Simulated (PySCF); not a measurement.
B3LYP has the VWN-RPA correlation part, as in Gaussian. 

Computed with B3LYP-D3(BJ)/def2-TZVP // B3LYP-D3(BJ)/def2-SVP (PySCF).

```python
import json, numpy as np
from pyscf import gto, dft
from fastk import lowrank_exchange
atoms = """
C      1.387224    -0.012134    -0.061161
N     -0.006790    -0.072156    -0.442897
C     -0.696381    -1.190316     0.162730
C     -0.692721     1.182505    -0.224011
H      1.895505     0.801190    -0.603292
H      1.892755    -0.956992    -0.316965
H      1.538591     0.165422     1.030660
H     -1.730118    -1.248930    -0.213706
H     -0.746995    -1.126969     1.276255
H     -0.188965    -2.134108    -0.093277
H     -0.743153     1.476162     0.851970
H     -0.182533     1.994661    -0.766101
H     -1.726418     1.121666    -0.600205
"""
def scf(charge, spin, dm0=None):
    mol = gto.M(atom=atoms, basis='def2-tzvp', ecp={}, charge=charge, spin=spin, verbose=4, max_memory=10080)
    mf = dft.KS(mol, xc='b3lyp').density_fit(auxbasis="def2-universal-jkfit")
    mf.disp = 'd3bj'
    mf.grids.level = 3
    mf.conv_tol = 1e-8
    mf.max_cycle = 60
    mf.kernel(dm0)
    if not mf.converged:
        mf = mf.newton().run(mf.mo_coeff, mf.mo_occ).undo_soscf()
    return mf
mf = scf(0, 0)
lowrank_exchange(mf)  # same exchange matrices as the stock routine, built faster for response steps
e, occ = np.ravel(mf.mo_energy), np.ravel(mf.mo_occ)
ev = 27.211386245988
occupied, empty = np.sort(e[occ > 0]) * ev, np.sort(e[occ == 0]) * ev
print("highest occupied levels (eV):", np.round(occupied[-6:], 3))
print("lowest empty levels (eV):", np.round(empty[:6], 3))
res = dict(converged=bool(mf.converged), energy=mf.e_tot, dispersion=float(mf.get_dispersion()) if mf.do_disp() else 0.0, nlc=bool(mf.do_nlc()), nao=mf.mol.nao, cycles=mf.cycles,
           occupied=occupied[-8:].tolist(), empty=empty[:8].tolist(), dipole=mf.dip_moment().tolist(), s2=float(mf.spin_square()[0]),
           mulliken=mf.mulliken_pop(verbose=3)[1].tolist(), meta_lowdin=mf.mulliken_meta(verbose=3)[1].tolist())
mf.grids = dft.gen_grid.Grids(mf.mol).set(level=1).build()  # coarser grid for the response steps
for singlet, n in ((True, 6), (False, 3)):
    td = mf.TDA(); td.singlet = singlet; td.nstates = n; td.conv_tol = 1e-4; td.kernel(); td.analyze(verbose=3)
    res["singlets" if singlet else "triplets"] = dict(e=(td.e * ev).tolist(), converged=np.ravel(td.converged).tolist(), f=td.oscillator_strength().tolist() if singlet else None)
dm = mf.make_rdm1()
res["vertical"] = []
for charge, spin in [(1, 1)]:
    ion = scf(charge, spin, np.array([dm / 2, dm / 2]) if dm.ndim == 2 else dm.sum(0))
    res["vertical"].append(dict(charge=charge, spin=spin, energy=ion.e_tot, converged=bool(ion.converged), s2=float(ion.spin_square()[0]), homo=float(np.ravel(ion.mo_energy)[np.ravel(ion.mo_occ) > 0].max() * ev)))
json.dump(res, open("result.json", "w"))
```

Output (fastk is a local helper that only speeds up exchange builds; the second block of atomic charges is the meta-Löwdin one):

```
nuclear repulsion = 138.295271820716
number of shells = 80
number of NR pGTOs = 256
number of NR cGTOs = 178
basis = def2-tzvp
ecp = {}

******** <class 'pyscf.df.df_jk.DFRKS'> ********
method = DFRKS
initial guess = minao
damping factor = 0
level_shift factor = 0
DIIS = <class 'pyscf.scf.diis.CDIIS'>
diis_start_cycle = 1
diis_space = 8
diis_damp = 0
SCF conv_tol = 1e-08
SCF conv_tol_grad = None
SCF max_cycles = 60
direct_scf = False
XC library pyscf.dft.libxc version 7.1.2
    S. Lehtola, C. Steigemann, M. J. T. Oliveira, and M. A. L. Marques,  SoftwareX 7, 1–5 (2018)
XC functionals = b3lyp
    P. J. Stephens, F. J. Devlin, C. F. Chabalowski, and M. J. Frisch,  J. Phys. Chem. 98, 11623 (1994)
radial grids:
    Treutler-Ahlrichs [JCP 102, 346 (1995); DOI:10.1063/1.469408] (M4) radial grids

becke partition: Becke, JCP 88, 2547 (1988); DOI:10.1063/1.454033
grids dens level: 3
symmetrized grids: False
small_rho_cutoff = 0
Initial guess from minao.
tot grids = 144528
******** <class 'pyscf.df.df.DF'> ********
auxbasis = def2-universal-jkfit
Calc dispersion correction with DFTD3.
Parameters: xc=b3lyp, version=d3bj, atm=False
init E= -174.648355459011
  HOMO = -0.258984396850373  LUMO = -0.0032906874873575  gap/eV = 6.95778
cycle= 1 E= -174.52272227238  delta_E= 0.126  |g|= 0.355  |ddm|= 2.31
  HOMO = -0.146802004395077  LUMO = 0.0449960062583585  gap/eV = 5.21909
cycle= 2 E= -174.502768527593  delta_E= 0.02  |g|= 0.458  |ddm|= 0.88
  HOMO = -0.221801946489357  LUMO = 0.0300182294822875  gap/eV = 6.85238
cycle= 3 E= -174.556447808631  delta_E= -0.0537  |g|= 0.0705  |ddm|= 0.562
  HOMO = -0.213755785139327  LUMO = 0.0294830590236757  gap/eV = 6.61887
cycle= 4 E= -174.557228179391  delta_E= -0.00078  |g|= 0.0319  |ddm|= 0.0571
  HOMO = -0.216709734000077  LUMO = 0.0298381899409819  gap/eV = 6.70891
cycle= 5 E= -174.557418110611  delta_E= -0.00019  |g|= 0.00519  |ddm|= 0.0202
  HOMO = -0.21665957264662  LUMO = 0.0297016172208231  gap/eV = 6.70383
cycle= 6 E= -174.557423572338  delta_E= -5.46e-06  |g|= 0.0008  |ddm|= 0.00406
  HOMO = -0.216629493673672  LUMO = 0.0297313184836057  gap/eV = 6.70382
cycle= 7 E= -174.557423748367  delta_E= -1.76e-07  |g|= 0.000126  |ddm|= 0.00109
  HOMO = -0.216617995033218  LUMO = 0.0297316849553368  gap/eV = 6.70352
cycle= 8 E= -174.557423753005  delta_E= -4.64e-09  |g|= 7.35e-06  |ddm|= 0.000164
  HOMO = -0.216618930577091  LUMO = 0.0297318821864465  gap/eV = 6.70355
Extra cycle  E= -174.557423753021  delta_E= -1.56e-11  |g|= 2.46e-06  |ddm|= 1.78e-05
converged SCF energy = -174.557423753021
highest occupied levels (eV): [-10.664 -10.664 -10.034  -9.922  -9.922  -5.895]
lowest empty levels (eV): [0.809 2.149 2.149 2.568 2.568 2.64 ]
Calc dispersion correction with DFTD3.
Parameters: xc=b3lyp, version=d3bj, atm=False
Dipole moment(X, Y, Z, Debye):  0.00629,  0.06676,  0.40980
 ** Mulliken atomic charges  **
charge of    0C =     -0.24773
charge of    1N =     -0.16851
charge of    2C =     -0.24771
charge of    3C =     -0.24771
charge of    4H =      0.11215
charge of    5H =      0.11212
charge of    6H =      0.07959
charge of    7H =      0.11215
charge of    8H =      0.07961
charge of    9H =      0.11213
charge of   10H =      0.07960
charge of   11H =      0.11214
charge of   12H =      0.11217
 ** Mulliken atomic charges  **
charge of    0C =     -0.21925
charge of    1N =     -0.19961
charge of    2C =     -0.21924
charge of    3C =     -0.21924
charge of    4H =      0.10887
charge of    5H =      0.10887
charge of    6H =      0.06805
charge of    7H =      0.10887
charge of    8H =      0.06804
charge of    9H =      0.10887
charge of   10H =      0.06804
charge of   11H =      0.10887
charge of   12H =      0.10887
tot grids = 42912

******** <class 'pyscf.tdscf.rks.TDA'> for <class 'pyscf.df.df_jk.DFRKS'> ********
nstates = 6 singlet
deg_eia_thresh = 1.000e-03
wfnsym = None
conv_tol = 0.0001
eigh lindep = 1e-12
eigh level_shift = 0
eigh max_cycle = 100

Excitation energies (eV)
[5.74087225 7.08438707 7.08452055 7.38845568 7.38850739 7.47981721]

** Singlet excitation energies and oscillator strengths **
Excited State   1:      5.74087 eV    215.97 nm  f=0.0479
Excited State   2:      7.08439 eV    175.01 nm  f=0.0023
Excited State   3:      7.08452 eV    175.01 nm  f=0.0023
Excited State   4:      7.38846 eV    167.81 nm  f=0.0285
Excited State   5:      7.38851 eV    167.81 nm  f=0.0285
Excited State   6:      7.47982 eV    165.76 nm  f=0.0108

******** <class 'pyscf.tdscf.rks.TDA'> for <class 'pyscf.df.df_jk.DFRKS'> ********
nstates = 3 triplet
deg_eia_thresh = 1.000e-03
wfnsym = None
conv_tol = 0.0001
eigh lindep = 1e-12
eigh level_shift = 0
eigh max_cycle = 100

Excitation energies (eV)
[5.54803312 6.92163111 6.92181911]

** Triplet excitation energies and oscillator strengths **
Excited State   1:      5.54803 eV    223.47 nm  f=0.0000
Excited State   2:      6.92163 eV    179.13 nm  f=0.0000
Excited State   3:      6.92182 eV    179.12 nm  f=0.0000

nuclear repulsion = 138.295271820716
number of shells = 80
number of NR pGTOs = 256
number of NR cGTOs = 178
basis = def2-tzvp
ecp = {}

******** <class 'pyscf.df.df_jk.DFUKS'> ********
method = DFUKS
initial guess = minao
damping factor = 0
level_shift factor = 0
DIIS = <class 'pyscf.scf.diis.CDIIS'>
diis_start_cycle = 1
diis_space = 8
diis_damp = 0
SCF conv_tol = 1e-08
SCF conv_tol_grad = None
SCF max_cycles = 60
direct_scf = False
number electrons alpha = 17  beta = 16
XC library pyscf.dft.libxc version 7.1.2
    S. Lehtola, C. Steigemann, M. J. T. Oliveira, and M. A. L. Marques,  SoftwareX 7, 1–5 (2018)
XC functionals = b3lyp
    P. J. Stephens, F. J. Devlin, C. F. Chabalowski, and M. J. Frisch,  J. Phys. Chem. 98, 11623 (1994)
radial grids:
    Treutler-Ahlrichs [JCP 102, 346 (1995); DOI:10.1063/1.469408] (M4) radial grids

becke partition: Becke, JCP 88, 2547 (1988); DOI:10.1063/1.454033
grids dens level: 3
symmetrized grids: False
small_rho_cutoff = 0
tot grids = 144528
******** <class 'pyscf.df.df.DF'> ********
auxbasis = def2-universal-jkfit
Calc dispersion correction with DFTD3.
Parameters: xc=b3lyp, version=d3bj, atm=False
init E= -174.557423753021
  alpha nocc = 17  HOMO = -0.216618453050586  LUMO = 0.0297318541600973
  beta  nocc = 16  HOMO = -0.364618539655917  LUMO = -0.216618453050593

WARN: HOMO -0.216618453050586 >= LUMO -0.216618453050593

cycle= 1 E= -174.178199901229  delta_E= 0.379  |g|= 0.376  |ddm|= 0.614
  alpha nocc = 17  HOMO = -0.626892802027468  LUMO = -0.186637445752027
  beta  nocc = 16  HOMO = -0.629589028072501  LUMO = -0.530816585114589
  HOMO = -0.626892802027  LUMO = -0.530816585115  gap/eV = 2.61437
cycle= 2 E= -174.069851907684  delta_E= 0.108  |g|= 0.657  |ddm|= 0.625
  alpha nocc = 17  HOMO = -0.541216874484036  LUMO = -0.160185467560254
  beta  nocc = 16  HOMO = -0.599149619114796  LUMO = -0.414489597822673
  HOMO = -0.541216874484  LUMO = -0.414489597823  gap/eV = 3.44842
cycle= 3 E= -174.251504599002  delta_E= -0.182  |g|= 0.0482  |ddm|= 0.302
  alpha nocc = 17  HOMO = -0.530531493790328  LUMO = -0.151319172172968
  beta  nocc = 16  HOMO = -0.584233666187205  LUMO = -0.394588784402707
  HOMO = -0.53053149379  LUMO = -0.394588784403  gap/eV = 3.69919
cycle= 4 E= -174.25238390108  delta_E= -0.000879  |g|= 0.0318  |ddm|= 0.0495
  alpha nocc = 17  HOMO = -0.533327037276173  LUMO = -0.152287554889753
  beta  nocc = 16  HOMO = -0.587239284452966  LUMO = -0.392340286067942
  HOMO = -0.533327037276  LUMO = -0.392340286068  gap/eV = 3.83644
cycle= 5 E= -174.252896481654  delta_E= -0.000513  |g|= 0.0051  |ddm|= 0.0197
  alpha nocc = 17  HOMO = -0.535140659992742  LUMO = -0.152440052652544
  beta  nocc = 16  HOMO = -0.587210844385165  LUMO = -0.391902918062215
  HOMO = -0.535140659993  LUMO = -0.391902918062  gap/eV = 3.89770
cycle= 6 E= -174.252916569833  delta_E= -2.01e-05  |g|= 0.00136  |ddm|= 0.00578
  alpha nocc = 17  HOMO = -0.535542677073529  LUMO = -0.152532143329488
  beta  nocc = 16  HOMO = -0.587411038348616  LUMO = -0.391959459030055
  HOMO = -0.535542677074  LUMO = -0.39195945903  gap/eV = 3.90710
cycle= 7 E= -174.252918007933  delta_E= -1.44e-06  |g|= 0.000236  |ddm|= 0.00165
  alpha nocc = 17  HOMO = -0.53553890672012  LUMO = -0.152531749990061
  beta  nocc = 16  HOMO = -0.587395765113331  LUMO = -0.391937601645274
  HOMO = -0.53553890672  LUMO = -0.391937601645  gap/eV = 3.90759
cycle= 8 E= -174.252918068773  delta_E= -6.08e-08  |g|= 5.58e-05  |ddm|= 0.000376
  alpha nocc = 17  HOMO = -0.535535548350062  LUMO = -0.152529039254595
  beta  nocc = 16  HOMO = -0.58739330544184  LUMO = -0.391935456594126
  HOMO = -0.53553554835  LUMO = -0.391935456594  gap/eV = 3.90756
cycle= 9 E= -174.252918071767  delta_E= -2.99e-09  |g|= 2.08e-05  |ddm|= 8.52e-05
  alpha nocc = 17  HOMO = -0.53553110327578  LUMO = -0.152529213795738
  beta  nocc = 16  HOMO = -0.587392752306477  LUMO = -0.391931087389317
  HOMO = -0.535531103276  LUMO = -0.391931087389  gap/eV = 3.90756
Extra cycle  E= -174.25291807184  delta_E= -7.24e-11  |g|= 2.14e-05  |ddm|= 2.83e-05
converged SCF energy = -174.25291807184  <S^2> = 0.75430294  2S+1 = 2.0042983
```

Cost: roughly 2.6 core-minutes.
